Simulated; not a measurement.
# SiH (doublet): correlated methods under varied settings at distance Si1–H2 = 1.206 Å

What do other methods and options give for SiH (doublet) at this geometry, and how long do they take?

Method: the settings change from run to run; program: unnamed code, Gaussian basis.

22 further runs of the same task are left out: 1 for a known fault of the program, 19 that didn't finish, 2 set aside as unsound or not needed.

## (1) The geometry

The geometry derives from a PBE0/def2-TZVP stationary point (not a proven minimum). One bond is set to the value named and the two fragments are kept rigid.

2 atoms, charge 0, spin multiplicity 2.

Atoms are counted from 1 here; the program's logs count them from 0.

Bond lengths: Si1–H2 1.206 Å.

## (2) MP2 on ROHF/cc-pVDZ

Input file in.yaml:

```yaml
crystal:
  periodic: [false, false, false]
  atoms:
    - {symbol: Si, position_ang: [0.000000, 0.000000, 0.000000]}
    - {symbol: H, position_ang: [0.000000, 0.000000, 1.206000]}
basis:
  gaussian: {orbitals: cc-pVDZ}
magnetization: {spin_polarized: false, initial_magnetization: 1}
correlation: {method: mp2, electrons: outside_noble_gas}
scf: {lower_state_search: off}
```

Run with:

```
dft run in.yaml --threads 1 --pin off --events-out ev --progress --plain --max-ram 2393MiB
```

Output:

```text
Functional definition: HF
  name "HF"
  cite "Fock, Z. Phys. 61, 126 (1930) doi:10.1007/BF01340294"
  parent pbe
  exchange = exact_x
  correlation = 0
these checks for a lower state are left out or cut short: stability, starts, cluster_reference, orbital_swaps, neighbouring_geometries, increment
229 factors; integrals over basis functions are off by at most 6.0e-4 eV
mean field evaluation 1: about -7874.0701 eV, gradient 6.3e0 eV
mean field evaluation 2: about -7874.0707 eV, gradient 6.3e0 eV
mean field evaluation 4: about -7874.3058 eV, gradient 2.4e-1 eV
mean field evaluation 8: about -7874.3061 eV, gradient 4.3e-4 eV
mean field -7874.30607823 eV, -289.3754109784 hartree, gradient 8.1e-7 eV, S^2 0.750000; 0 other end points of the search recorded, 0 dependent functions left out
5 core orbitals not correlated: weight in the atoms' cores, before any rotation towards them, 1.000 or more for the frozen orbitals, at most 0.000 for the correlated occupied ones
reference -7874.30607823 eV, -289.3754109784 hartree; 3, 2 occupied and 15, 16 virtual orbitals, 229 factors
second order -1.81989446 eV of doubles, -0.06239425 eV of singles
Total energy: -7876.18836694 eV, -289.4445838127 hartree
Checks for a lower state left out: stability, starts, cluster_reference, orbital_swaps, neighbouring_geometries, increment
```

Wall time 0.09 s (1 thread of Arm Neoverse V2, shared host).

## (3) CCSDT(Q)/6-31++G**

Input file in.yaml:

```yaml
crystal:
  periodic: [false, false, false]
  atoms:
    - {symbol: Si, position_ang: [0.000000, 0.000000, 0.000000]}
    - {symbol: H, position_ang: [0.000000, 0.000000, 1.206000]}
basis:
  gaussian: {orbitals: "6-31++G**"}
magnetization: {spin_polarized: false, initial_magnetization: 1}
hamiltonian: {xc: {name: PBE0}}
correlation: {method: ccsdt_q, electrons: outside_noble_gas, diis_vectors: 2}
```

The command is unchanged.

Output:

```text
Functional definition: PBE0
  name "PBE0"
  cite "Adamo & Barone, J. Chem. Phys. 110, 6158 (1999) doi:10.1063/1.478522"
  cite "Perdew, Burke & Ernzerhof, Phys. Rev. Lett. 77, 3865 (1996) doi:10.1103/PhysRevLett.77.3865"
  parent pbe
  parameter a = 0.25
  parameter kappa = 0.804
  parameter beta = 0.06672455060314922
  exchange = (1 - a)*pbe_x(kappa = kappa, mu = beta*pi^2/3) + a*exact_x
  correlation = pbe_c(beta = beta)
410 factors; integrals over basis functions are off by at most 1.9e-7 eV
mean field evaluation 1: about -7885.3004 eV, gradient 9.6e0 eV
mean field evaluation 2: about -7885.2987 eV, gradient 9.6e0 eV
mean field evaluation 4: about -7885.6225 eV, gradient 3.2e-1 eV
mean field evaluation 8: about -7885.6228 eV, gradient 4.8e-4 eV
mean field -7885.62281265 eV, -289.7912932977 hartree, gradient 1.4e-6 eV, S^2 0.750000; 0 other end points of the search recorded, 0 dependent functions left out
mean field evaluation 16: about -7873.6701 eV, gradient 5.3e0 eV
mean field evaluation 32: about -7874.0105 eV, gradient 5.7e-4 eV
5 core orbitals not correlated: weight in the atoms' cores, before any rotation towards them, 1.000 or more for the frozen orbitals, at most 0.000 for the correlated occupied ones
reference -7873.82807880 eV, -289.3578448235 hartree; 3, 2 occupied and 21, 22 virtual orbitals, 410 factors
second order -1.74355273 eV of doubles, -0.09152119 eV of singles
cycle   1  -2.20420247 eV  change   -3.7e-1 eV  update   5.3e-2
cycle   2  -2.40493087 eV  change   -2.0e-1 eV  update   2.4e-2
cycle   3  -2.41365787 eV  change   -8.7e-3 eV  update   7.5e-3
cycle   4  -2.41610866 eV  change   -2.5e-3 eV  update   2.4e-3
cycle   5  -2.41551144 eV  change    6.0e-4 eV  update   1.0e-3
cycle   6  -2.41547102 eV  change    4.0e-5 eV  update   4.7e-4
cycle   7  -2.41534778 eV  change    1.2e-4 eV  update   2.0e-4
cycle   8  -2.41529899 eV  change    4.9e-5 eV  update   9.3e-5
cycle   9  -2.41525980 eV  change    3.9e-5 eV  update   4.7e-5
cycle  10  -2.41523826 eV  change    2.2e-5 eV  update   2.4e-5
cycle  11  -2.41522153 eV  change    1.7e-5 eV  update   1.5e-5
cycle  12  -2.41521088 eV  change    1.1e-5 eV  update   9.1e-6
cycle  13  -2.41520802 eV  change    2.9e-6 eV  update   5.1e-6
cycle  14  -2.41520822 eV  change   -1.9e-7 eV  update   2.9e-6
cycle  15  -2.41520906 eV  change   -8.4e-7 eV  update   1.3e-6
cycle  16  -2.41520974 eV  change   -6.9e-7 eV  update   6.6e-7
cycle  17  -2.41521027 eV  change   -5.2e-7 eV  update   3.9e-7
cycle  18  -2.41521056 eV  change   -3.0e-7 eV  update   2.2e-7
perturbative correction -0.00090217 eV, -0.0000331541 hartree
Total energy: -7876.24419153 eV, -289.4466353288 hartree
```

It took 2 s on 1 thread of Arm Neoverse V2, shared host.

From the report: correlation -2.4161 eV; T1 0.018; largest double amplitude 0.09. The orbitals are Kohn-Sham ones, so correlation energy and T1 don't compare with those on Hartree-Fock orbitals.

## (4) FCI states/6-31G*

Input file in.yaml:

```yaml
crystal:
  periodic: [false, false, false]
  atoms:
    - {symbol: Si, position_ang: [0.000000, 0.000000, 0.000000]}
    - {symbol: H, position_ang: [0.000000, 0.000000, 1.206000]}
basis:
  gaussian: {orbitals: "6-31G*"}
magnetization: {spin_polarized: false, initial_magnetization: 1}
correlation: {active_space: {window: {electrons: 5, orbitals: 16}, states: [{multiplicity: 2, weights: [1, 1, 1, 1, 1]}], fixed_orbitals: true}}
scf: {lower_state_search: off}
```

Same command.

Output:

```text
Functional definition: HF
  name "HF"
  cite "Fock, Z. Phys. 61, 126 (1930) doi:10.1007/BF01340294"
  parent pbe
  exchange = exact_x
  correlation = 0
these checks for a lower state are left out or cut short: stability, starts, cluster_reference, orbital_swaps, neighbouring_geometries, increment
317 factors; integrals over basis functions are off by at most 7.7e-8 eV
mean field evaluation 1: about -7873.5851 eV, gradient 6.3e0 eV
mean field evaluation 2: about -7873.5884 eV, gradient 6.3e0 eV
mean field evaluation 4: about -7873.8265 eV, gradient 2.7e-1 eV
mean field evaluation 8: about -7873.8269 eV, gradient 8.5e-4 eV
mean field -7873.82691969 eV, -289.3578022269 hartree, gradient 3.7e-6 eV, S^2 0.750000; 0 other end points of the search recorded, 0 dependent functions left out
reference -7873.82691969 eV, -289.3578022269 hartree; 8, 7 occupied and 13, 14 virtual orbitals, 317 factors
state -7875.88737127 eV, -289.4335224259 hartree
state -7875.88576514 eV, -289.4334634018 hartree
state -7872.78477658 eV, -289.3195041743 hartree
state -7872.78477596 eV, -289.3195041512 hartree
state -7872.35825083 eV, -289.3038296420 hartree
Total energy: -7873.94018796 eV, -289.3619647590 hartree
Checks for a lower state left out: stability, starts, cluster_reference, orbital_swaps, neighbouring_geometries, increment
```

It took 1.5 s on 1 thread of Arm Neoverse V2, shared host.

## (5) CCSD on ROHF/cc-pVTZ

Input file in.yaml:

```yaml
crystal:
  periodic: [false, false, false]
  atoms:
    - {symbol: Si, position_ang: [0.000000, 0.000000, 0.000000]}
    - {symbol: H, position_ang: [0.000000, 0.000000, 1.206000]}
basis:
  gaussian: {orbitals: cc-pVTZ}
magnetization: {spin_polarized: false, initial_magnetization: 1}
correlation: {method: ccsd, electrons: all}
output: {forces: true}
```

Launched as before.

Output:

```text
Functional definition: HF
  name "HF"
  cite "Fock, Z. Phys. 61, 126 (1930) doi:10.1007/BF01340294"
  parent pbe
  exchange = exact_x
  correlation = 0
281 factors; integrals over basis functions are off by at most 1.4e-3 eV
mean field evaluation 1: about -7874.3336 eV, gradient 7.0e0 eV
mean field evaluation 2: about -7874.3362 eV, gradient 7.0e0 eV
mean field evaluation 4: about -7874.6142 eV, gradient 3.5e-1 eV
mean field evaluation 8: about -7874.6147 eV, gradient 2.3e-4 eV
mean field evaluation 16: about -7874.3019 eV, gradient 4.8e0 eV
mean field evaluation 32: about -7874.6148 eV, gradient 1.4e-2 eV
mean field evaluation 64: about -7874.6147 eV, gradient 1.3e-4 eV
mean field -7874.61474183 eV, -289.3867541567 hartree, gradient 1.5e-6 eV, S^2 0.750000; 3 other end points of the search recorded, 0 dependent functions left out
mean field evaluation 96: about -7874.7484 eV, gradient 2.4e-4 eV
determinant -7874.61474183 eV, -289.3867541567 hartree, with singles and doubles -7879.14619282 eV, -289.5532819092 hartree
determinant -7871.14035308 eV, -289.2590727251 hartree, with singles and doubles -7875.80090797 eV, -289.4303449584 hartree
reference -7874.61474183 eV, -289.3867541567 hartree; 8, 7 occupied and 40, 41 virtual orbitals, 281 factors
second order -3.80142324 eV of doubles, -0.07011533 eV of singles
cycle   1  -4.46606775 eV  change   -2.4e-1 eV  update   1.5e-2
cycle   2  -4.46914012 eV  change   -3.1e-3 eV  update   4.3e-3
cycle   3  -4.47058330 eV  change   -1.4e-3 eV  update   1.6e-3
cycle   4  -4.47125451 eV  change   -6.7e-4 eV  update   4.9e-4
cycle   5  -4.47142924 eV  change   -1.7e-4 eV  update   1.9e-4
cycle   6  -4.47151478 eV  change   -8.6e-5 eV  update   5.1e-5
cycle   7  -4.47152537 eV  change   -1.1e-5 eV  update   1.2e-5
cycle   8  -4.47152215 eV  change    3.2e-6 eV  update   3.6e-6
cycle   9  -4.47152140 eV  change    7.5e-7 eV  update   1.1e-6
the calculation of the forces begins
Total energy: -7879.08626324 eV, -289.5510795374 hartree
Atom 0 at     0.000000     0.000000     0.000000 Å, force     0.000000    -0.000000   -10.252513 eV/Å
Atom 1 at     0.000000     0.000000     1.206000 Å, force    -0.000000    -0.000000    10.252513 eV/Å
Dipole moment:    -0.000000     0.000000     0.171323 e Å
```

It took 3 s on 1 thread of Arm Neoverse V2, shared host.

From the report: correlation -4.4715 eV; T1 0.013; largest double amplitude 0.10.

## (6) CASSCF(3,3)/def2-SVPD

Input file in.yaml:

```yaml
crystal:
  periodic: [false, false, false]
  atoms:
    - {symbol: Si, position_ang: [0.000000, 0.000000, 0.000000]}
    - {symbol: H, position_ang: [0.000000, 0.000000, 1.206000]}
basis:
  gaussian: {orbitals: def2-SVPD}
magnetization: {spin_polarized: false, initial_magnetization: 1}
correlation: {active_space: {window: {electrons: 3, orbitals: 3}, states: [{multiplicity: 2, weights: [0.5, 0.5]}]}}
output: {forces: true}
```

Launched as before.

Output:

```text
Functional definition: HF
  name "HF"
  cite "Fock, Z. Phys. 61, 126 (1930) doi:10.1007/BF01340294"
  parent pbe
  exchange = exact_x
  correlation = 0
454 factors; integrals over basis functions are off by at most 1.9e-7 eV
mean field evaluation 1: about -7871.5290 eV, gradient 6.5e0 eV
mean field evaluation 2: about -7871.5291 eV, gradient 6.5e0 eV
mean field evaluation 4: about -7871.7753 eV, gradient 3.0e-1 eV
mean field evaluation 8: about -7871.7761 eV, gradient 9.5e-4 eV
mean field evaluation 16: about -7871.7761 eV, gradient 1.2e-6 eV
mean field -7871.77611372 eV, -289.2824364976 hartree, gradient 6.7e-7 eV, S^2 0.750000; 2 other end points of the search recorded, 0 dependent functions left out
reference -7871.77611372 eV, -289.2824364976 hartree; 8, 7 occupied and 24, 25 virtual orbitals, 454 factors
state -7872.04859832 eV, -289.2924501222 hartree
state -7872.04859832 eV, -289.2924501222 hartree
the calculation of the forces begins
Total energy: -7872.04859832 eV, -289.2924501222 hartree
Atom 0 at     0.000000     0.000000     0.000000 Å, force    -0.000000    -0.000000   -10.672695 eV/Å
Atom 1 at     0.000000     0.000000     1.206000 Å, force     0.000000     0.000000    10.672695 eV/Å
Dipole moment:    -0.000000    -0.000000     0.212258 e Å
```

It took 0.21 s on 1 thread of Arm Neoverse V2, shared host.

From the report: 9 determinants; active occupations (of the averaged states) 1.95, 0.52, 0.52.

## (7) CCSDT(Q) on UHF/cc-pVTZ

Input file in.yaml:

```yaml
crystal:
  periodic: [false, false, false]
  atoms:
    - {symbol: Si, position_ang: [0.000000, 0.000000, 0.000000]}
    - {symbol: H, position_ang: [0.000000, 0.000000, 1.206000]}
basis:
  gaussian: {orbitals: cc-pVTZ}
magnetization: {spin_polarized: true, initial_magnetization: 1}
correlation: {method: ccsdt_q, electrons: valence}
scf: {lower_state_search: off}
```

Launched as before.

Output:

```text
Functional definition: HF
  name "HF"
  cite "Fock, Z. Phys. 61, 126 (1930) doi:10.1007/BF01340294"
  parent pbe
  exchange = exact_x
  correlation = 0
these checks for a lower state are left out or cut short: stability, starts, cluster_reference, orbital_swaps, neighbouring_geometries, increment
521 factors; integrals over basis functions are off by at most 2.1e-7 eV
mean field evaluation 1: about -7874.3504 eV, gradient 5.8e0 eV
mean field evaluation 2: about -7874.3530 eV, gradient 5.8e0 eV
mean field evaluation 4: about -7874.7422 eV, gradient 5.1e-1 eV
mean field evaluation 8: about -7874.7484 eV, gradient 1.4e-3 eV
mean field -7874.74838594 eV, -289.3916654872 hartree, gradient 6.2e-6 eV, S^2 0.772494; 0 other end points of the search recorded, 0 dependent functions left out
5 core orbitals not correlated: weight in the atoms' cores, before any rotation towards them, 1.000 or more for the frozen orbitals, at most 0.000 for the correlated occupied ones
reference -7874.74838594 eV, -289.3916654872 hartree; 3, 2 occupied and 40, 41 virtual orbitals, 521 factors
second order -2.20174316 eV of doubles, -0.00000000 eV of singles
cycle   1  -2.62317339 eV  change   -4.2e-1 eV  update   6.4e-2
cycle   2  -2.92361961 eV  change   -3.0e-1 eV  update   3.2e-2
cycle   3  -2.92929841 eV  change   -5.7e-3 eV  update   9.3e-3
cycle   4  -2.93519919 eV  change   -5.9e-3 eV  update   4.1e-3
cycle   5  -2.93466798 eV  change    5.3e-4 eV  update   1.6e-3
cycle   6  -2.93446075 eV  change    2.1e-4 eV  update   5.7e-4
cycle   7  -2.93493322 eV  change   -4.7e-4 eV  update   2.3e-4
cycle   8  -2.93490616 eV  change    2.7e-5 eV  update   7.4e-5
cycle   9  -2.93485822 eV  change    4.8e-5 eV  update   2.5e-5
cycle  10  -2.93487209 eV  change   -1.4e-5 eV  update   8.8e-6
cycle  11  -2.93487334 eV  change   -1.2e-6 eV  update   3.0e-6
cycle  12  -2.93487273 eV  change    6.0e-7 eV  update   1.1e-6
cycle  13  -2.93487194 eV  change    8.0e-7 eV  update   3.7e-7
cycle  14  -2.93487199 eV  change   -4.6e-8 eV  update   1.6e-7
perturbative correction -0.00185896 eV, -0.0000683154 hartree
Total energy: -7877.68511689 eV, -289.4995883588 hartree
Checks for a lower state left out: stability, starts, cluster_reference, orbital_swaps, neighbouring_geometries, increment
```

Wall time 7.5 s (1 thread of Arm Neoverse V2, shared host).

From the report: ⟨S²⟩ of the determinant 0.772 (pure doublet: 0.75); correlation -2.9367 eV; T1 0.019; largest double amplitude 0.11.

## (8) All runs side by side

Where basis and cores are those of an earlier FCI/cc-pVTZ run (-7877.6846 eV), and the state is the same kind, the miss against it is given.

| level | correlated | functions | energy (eV) | from FCI (meV) | time |
| --- | --- | --- | --- | --- | --- |
| MP2 on ROHF/cc-pVDZ | outside noble gas | 23 | -7876.1884 |  | 0.09 s |
| CCSDT(Q)/6-31++G** (on PBE0 orbitals) | outside noble gas | 29 | -7876.2442 |  | 2 s |
| FCI states/6-31G* (several states) | outside noble gas | 21 | -7873.9402 |  | 1.5 s |
| CCSD on ROHF/cc-pVTZ | all | 48 | -7879.0863 |  | 3 s |
| CASSCF(3,3)/def2-SVPD (mean of several states) |  | 32 | -7872.0486 |  | 0.21 s |
| CCSDT(Q) on UHF/cc-pVTZ | valence | 48 | -7877.6851 | -0.5 | 7.5 s |

## (9) Summary of results

```
quantity                           value
    runs                               6
quickest     MP2 on ROHF/cc-pVDZ, 0.09 s
 slowest  CCSDT(Q) on UHF/cc-pVTZ, 7.5 s
```

**Reading.** Total energies in different bases, with other cores or another treatment of relativity can't be set against each other. CCSDT(Q) on UHF/cc-pVTZ took 84 times as long as MP2 on ROHF/cc-pVDZ; the jobs differ in more than the method.
